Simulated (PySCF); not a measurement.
# CHP (methylidynephosphane): SVWN5/STO-6G

What is the energy change on altering one bond length of CHP (methylidynephosphane) at SVWN5/STO-6G? 

The results are computed with PySCF 2.14.0.

12 further runs of the same task are left out: 1 that didn't finish, 11 set aside as unsound or not needed.

### Step 1. The system as given

CHP has 3 atoms, charge 0, and is taken as a singlet. SMILES: `C#P`. The shape is that of a GFN2-xTB optimisation.

Bond lengths: C1–P2 1.547 Å, C1–H3 1.056 Å. Angles: P2–C1–H3 179.7°.

### Step 2. The energy at SVWN5/STO-6G

Contents of job.py:

```python
from pyscf import gto, dft

mol = gto.M(
    atom='C -0.137100 0.059840 -0.066440; P 1.149220 -0.512680 0.574210; H -1.012120 0.452840 -0.507770',
    basis='sto-6g',
    verbose=4,
    charge=0,
    max_memory=1860,
)

mf = dft.RKS(mol, xc='svwn')
mf.grids.level = 5
mf.conv_tol = 1e-10
mf.kernel()
if not mf.converged:
    mf = mf.newton().run(mf.mo_coeff, mf.mo_occ)

energy = mf.e_tot
print('E(%s) = %.9f' % ('SVWN5', energy))
```

Launch:

```bash
$ OMP_NUM_THREADS=1 python job.py
```

What it wrote:

```text
PySCF version 2.14.0

[INPUT] num. atoms = 3
[INPUT] num. electrons = 22
[INPUT] charge = 0
[INPUT] spin (= nelec alpha-beta = 2S) = 0
[INPUT] symmetry False subgroup None
[INPUT] Mole.unit = angstrom
[INPUT] Symbol           X                Y                Z      unit          X                Y                Z       unit  Magmom
[INPUT]  1 C     -0.137100000000   0.059840000000  -0.066440000000 AA   -0.259081451678   0.113081211294  -0.125553403716 Bohr   0.0
[INPUT]  2 P      1.149220000000  -0.512680000000   0.574210000000 AA    2.171711056873  -0.968824789542   1.085099637987 Bohr   0.0
[INPUT]  3 H     -1.012120000000   0.452840000000  -0.507770000000 AA   -1.912629605195   0.855743578248  -0.959546234270 Bohr   0.0

nuclear repulsion = 36.8451916548762
number of shells = 9
number of NR pGTOs = 90
number of NR cGTOs = 15
basis = sto-6g
ecp = {}

******** <class 'pyscf.dft.rks.RKS'> ********
method = RKS
initial guess = minao
damping factor = 0
level_shift factor = 0
DIIS = <class 'pyscf.scf.diis.CDIIS'>
diis_start_cycle = 1
diis_space = 8
diis_damp = 0
SCF conv_tol = 1e-10
SCF conv_tol_grad = None
SCF max_cycles = 50
direct_scf = True
direct_scf_tol = 1e-13
XC library pyscf.dft.libxc version 7.0.0
    S. Lehtola, C. Steigemann, M. J.T. Oliveira, and M. A.L. Marques.,  SoftwareX 7, 1–5 (2018)
XC functionals = svwn
    P. A. M. Dirac.,  Math. Proc. Cambridge Philos. Soc. 26, 376 (1930)
    F. Bloch.,  Z. Phys. 57, 545 (1929)
    S. H. Vosko, L. Wilk, and M. Nusair.,  Can. J. Phys. 58, 1200 (1980)
radial grids:
    Treutler-Ahlrichs [JCP 102, 346 (1995); DOI:10.1063/1.469408] (M4) radial grids

becke partition: Becke, JCP 88, 2547 (1988); DOI:10.1063/1.454033
pruning grids: <function nwchem_prune>
grids dens level: 5
symmetrized grids: False
atomic radii adjust function: <function treutler_atomic_radii_adjust>
small_rho_cutoff = 0
Set gradient conv threshold to 1e-05
Initial guess from minao.
tot grids = 110112
init E= -376.970464483895
  HOMO = -0.247915280259154  LUMO = -0.0258422159818904  gap/eV = 6.04292
cycle= 1 E= -376.947106642753  delta_E= 0.0234  |g|= 0.393  |ddm|= 2.63
  HOMO = -0.136362828185742  LUMO = 0.145383851149496  gap/eV = 7.66672
cycle= 2 E= -376.320576102429  delta_E= 0.627  |g|= 1.31  |ddm|= 2.04
  HOMO = -0.139999037512338  LUMO = 0.0814791380925229  gap/eV = 6.02673
cycle= 3 E= -376.97401141952  delta_E= -0.653  |g|= 0.238  |ddm|= 1.93
  HOMO = -0.142805425914131  LUMO = 0.0769700893270279  gap/eV = 5.98040
cycle= 4 E= -376.986047914375  delta_E= -0.012  |g|= 0.14  |ddm|= 0.124
  HOMO = -0.141198652577031  LUMO = 0.0769226219620221  gap/eV = 5.93538
cycle= 5 E= -376.99191078081  delta_E= -0.00586  |g|= 0.0205  |ddm|= 0.133
  HOMO = -0.141519416290852  LUMO = 0.0765953729626414  gap/eV = 5.93521
cycle= 6 E= -376.992040461725  delta_E= -0.00013  |g|= 0.00126  |ddm|= 0.0212
  HOMO = -0.141453676667261  LUMO = 0.0766621512677125  gap/eV = 5.93523
cycle= 7 E= -376.992040917841  delta_E= -4.56e-07  |g|= 0.000215  |ddm|= 0.00119
  HOMO = -0.141451207092184  LUMO = 0.0766642272401485  gap/eV = 5.93522
cycle= 8 E= -376.99204093192  delta_E= -1.41e-08  |g|= 7.09e-06  |ddm|= 0.000241
  HOMO = -0.141451302093637  LUMO = 0.0766641154758629  gap/eV = 5.93522
cycle= 9 E= -376.992040931936  delta_E= -1.57e-11  |g|= 4.95e-08  |ddm|= 7.72e-06
  HOMO = -0.141451300177112  LUMO = 0.076664120644586  gap/eV = 5.93522
Extra cycle  E= -376.992040931936  delta_E= -2.84e-13  |g|= 3.55e-08  |ddm|= 2.85e-07
converged SCF energy = -376.992040931936
E(SVWN5) = -376.992040932
```

Run time: 2.1 s. Hardware: 1 thread of Arm Neoverse V1, shared host; peak memory 0.13 GiB.

### Step 3. The distorted shape at the same level

Contents of calc.py:

```python
from pyscf import gto, dft

molecule = gto.M(
    atom='C 0.037941 -0.018777 0.021845; P 1.324261 -0.591297 0.662495; H -1.012120 0.452840 -0.507770',
    max_memory=1860,
    basis='sto-6g',
    verbose=4,
    spin=0,
)

mf = dft.RKS(molecule, xc='svwn')
mf.grids.level = 5
mf.conv_tol = 1e-10
mf.kernel()
if not mf.converged:
    mf = mf.newton().run(mf.mo_coeff, mf.mo_occ)

e_tot = mf.e_tot
print('E = %.10f Eh' % e_tot)
```

Launch:

```bash
$ OMP_NUM_THREADS=1 python calc.py
```

What it wrote:

```text
PySCF version 2.14.0

[INPUT] num. atoms = 3
[INPUT] num. electrons = 22
[INPUT] charge = 0
[INPUT] spin (= nelec alpha-beta = 2S) = 0
[INPUT] symmetry False subgroup None
[INPUT] Mole.unit = angstrom
[INPUT] Symbol           X                Y                Z      unit          X                Y                Z       unit  Magmom
[INPUT]  1 C      0.037941000000  -0.018777000000   0.021845000000 AA    0.071698098892  -0.035483387441   0.041281067191 Bohr   0.0
[INPUT]  2 P      1.324261000000  -0.591297000000   0.662495000000 AA    2.502490607443  -1.117389388277   1.251934108894 Bohr   0.0
[INPUT]  3 H     -1.012120000000   0.452840000000  -0.507770000000 AA   -1.912629605195   0.855743578248  -0.959546234270 Bohr   0.0

nuclear repulsion = 36.1150149787202
number of shells = 9
number of NR pGTOs = 90
number of NR cGTOs = 15
basis = sto-6g
ecp = {}

******** <class 'pyscf.dft.rks.RKS'> ********
method = RKS
initial guess = minao
damping factor = 0
level_shift factor = 0
DIIS = <class 'pyscf.scf.diis.CDIIS'>
diis_start_cycle = 1
diis_space = 8
diis_damp = 0
SCF conv_tol = 1e-10
SCF conv_tol_grad = None
SCF max_cycles = 50
direct_scf = True
direct_scf_tol = 1e-13
XC library pyscf.dft.libxc version 7.0.0
    S. Lehtola, C. Steigemann, M. J.T. Oliveira, and M. A.L. Marques.,  SoftwareX 7, 1–5 (2018)
XC functionals = svwn
    P. A. M. Dirac.,  Math. Proc. Cambridge Philos. Soc. 26, 376 (1930)
    F. Bloch.,  Z. Phys. 57, 545 (1929)
    S. H. Vosko, L. Wilk, and M. Nusair.,  Can. J. Phys. 58, 1200 (1980)
radial grids:
    Treutler-Ahlrichs [JCP 102, 346 (1995); DOI:10.1063/1.469408] (M4) radial grids

becke partition: Becke, JCP 88, 2547 (1988); DOI:10.1063/1.454033
pruning grids: <function nwchem_prune>
grids dens level: 5
symmetrized grids: False
atomic radii adjust function: <function treutler_atomic_radii_adjust>
small_rho_cutoff = 0
Set gradient conv threshold to 1e-05
[... 1 set-up line as earlier in the session ...]
tot grids = 110112
init E= -376.889440451729
  HOMO = -0.242163955320485  LUMO = -0.0201887821555974  gap/eV = 6.04025
cycle= 1 E= -376.939666070662  delta_E= -0.0502  |g|= 0.343  |ddm|= 2.58
  HOMO = -0.121886659520131  LUMO = 0.144307484652607  gap/eV = 7.24351
cycle= 2 E= -376.455668927752  delta_E= 0.484  |g|=  1.2  |ddm|= 1.75
  HOMO = -0.132405389807634  LUMO = 0.0898891811572625  gap/eV = 6.04894
cycle= 3 E= -376.960202162539  delta_E= -0.505  |g|= 0.207  |ddm|= 1.66
  HOMO = -0.138766102380844  LUMO = 0.0820905131465239  gap/eV = 6.00981
cycle= 4 E= -376.97173033109  delta_E= -0.0115  |g|= 0.0955  |ddm|= 0.161
  HOMO = -0.137793618278055  LUMO = 0.0821678170414962  gap/eV = 5.98546
cycle= 5 E= -376.97434938393  delta_E= -0.00262  |g|= 0.0217  |ddm|= 0.0822
  HOMO = -0.138111164255298  LUMO = 0.0818022278578675  gap/eV = 5.98415
cycle= 6 E= -376.974495047858  delta_E= -0.000146  |g|= 0.000809  |ddm|= 0.023
  HOMO = -0.13806439041932  LUMO = 0.0818459436756038  gap/eV = 5.98406
cycle= 7 E= -376.974495236429  delta_E= -1.89e-07  |g|= 0.00015  |ddm|= 0.000802
  HOMO = -0.138063108906752  LUMO = 0.0818474099090612  gap/eV = 5.98407
cycle= 8 E= -376.974495243225  delta_E= -6.8e-09  |g|= 1.51e-05  |ddm|= 0.000146
  HOMO = -0.138062987630348  LUMO = 0.0818474941973462  gap/eV = 5.98407
cycle= 9 E= -376.974495243294  delta_E= -6.95e-11  |g|= 6.04e-08  |ddm|= 1.64e-05
  HOMO = -0.138062989364229  LUMO = 0.0818474950234182  gap/eV = 5.98407
Extra cycle  E= -376.974495243295  delta_E= -2.27e-13  |g|= 2.33e-07  |ddm|= 3.54e-07
converged SCF energy = -376.974495243295
E = -376.9744952433 Eh
```

It took 1.7 s on 1 thread of Arm Neoverse V1, shared host; peak memory 0.13 GiB.

### Step 4. What came out

At SVWN5/STO-6G:

| quantity | value |
| --- | --- |
| first shape: total energy | -376.99204 Eh |
| first shape: dipole moment | 0.00 D |
| first shape: HOMO energy | -3.85 eV |
| first shape: LUMO energy | 2.09 eV |
| first shape: HOMO–LUMO gap | 5.94 eV |
| distorted shape: total energy | -376.97450 Eh |
| distorted shape: dipole moment | 0.18 D |
| distorted shape: HOMO energy | -3.76 eV |
| distorted shape: LUMO energy | 2.23 eV |
| distorted shape: HOMO–LUMO gap | 5.98 eV |
| energy change with the C1–H3 bond stretched from 1.056 to 1.267 Å | 0.477 eV |

What this shows: With the C1–H3 bond stretched from 1.056 to 1.267 Å the energy rises by 0.48 eV (11.0 kcal/mol). The first shape isn't relaxed at this level, so the change isn't measured from a minimum. The minimal basis adds a large error of its own. Mulliken charges (first shape) run from -0.38 on C1 to +0.28 on P2; they depend strongly on the basis. Mulliken charges (distorted shape) run from -0.35 on C1 to +0.26 on P2.
